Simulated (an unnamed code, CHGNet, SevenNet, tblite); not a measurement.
**How well does each level of theory give the enthalpy of formation of fluorite CdF₂?**

Reference value: -2.42 eV/atom (measured, 298 K, no zero-point or thermal correction; as tabulated in Zhang et al. (2018), doi:10.1038/s41524-018-0065-z).

| level (code) | value (eV/atom) | difference (eV/atom) |
|---|---|---|
| GFN1-xTB (tblite) | -0.332 ± 0.005 | +2.088 |
| CHGNet 0.3.0 | -2.381 | +0.039 |
| SevenNet-0 | -2.157 | +0.263 |
| LDA (unnamed code) | -2.357 | +0.063 |
| PBE (unnamed code) | -2.175 | +0.245 |
| PBEsol (unnamed code) | -2.171 | +0.249 |
| PBE-D3(BJ) (unnamed code) | -2.189 | +0.231 |
| PBE-D4 (unnamed code) | -2.210 | +0.210 |
| rVV10 (unnamed code) | -2.326 | +0.094 |
| r²SCAN (unnamed code) | -2.496 | -0.076 |
| HSE06 (unnamed code) | -2.316 | +0.104 |
| PBE0 (unnamed code) | -2.329 | +0.091 |

Leaving aside CHGNet 0.3.0 (doubt noted below), SevenNet-0 (doubt noted below): Once the reference is moved by up to 0.030 eV/atom (a margin picked here for doubts on the reference and the settings, and for temperature and zero-point motion) and values within 0.010 eV/atom count as equal, the nearest can be LDA (+0.063 eV/atom) or r²SCAN (-0.076 eV/atom). But a second code gives values about 0.08 eV per F atom lower than the unnamed code, which is more than this margin allows for, so which level is nearest isn't settled. Of the levels kept, GFN1-xTB (+2.088 eV/atom) misses by most. Within 0.3 eV/atom: LDA, PBE, PBEsol, PBE-D3(BJ), PBE-D4, rVV10, r²SCAN, HSE06, PBE0.

The measured value isn't corrected to a static lattice, so vibrations enter the comparison.  A ± on a computed value is a rough bar: the spread of its extrapolation, a floor set from checks against published values, or a statistical error. GFN1-xTB: the method was fitted mainly to molecules. GFN1-xTB: the run uses a supercell at the zone centre in place of a k mesh. CHGNet 0.3.0, SevenNet-0: a reference is a gas molecule, outside the model's training data. CHGNet 0.3.0: the energies of CHGNet 0.3.0 can hold anion corrections fitted to measured formation enthalpies. HSE06, PBE0: exact exchange on metals is sensitive to the k mesh and can open a false gap. Values are at the level's own equilibrium cell; PBE0 at the r²SCAN cell. The unnamed code's density-functional and Hartree–Fock values are scalar-relativistic unless marked +SOC, with PAW data made under PBE.

Machine-learned potentials (CHGNet 0.3.0, SevenNet-0) are trained on DFT data: a solid inside that data is no test of them.

Differences are worked out from the printed values.

The unnamed code is an electronic-structure program.
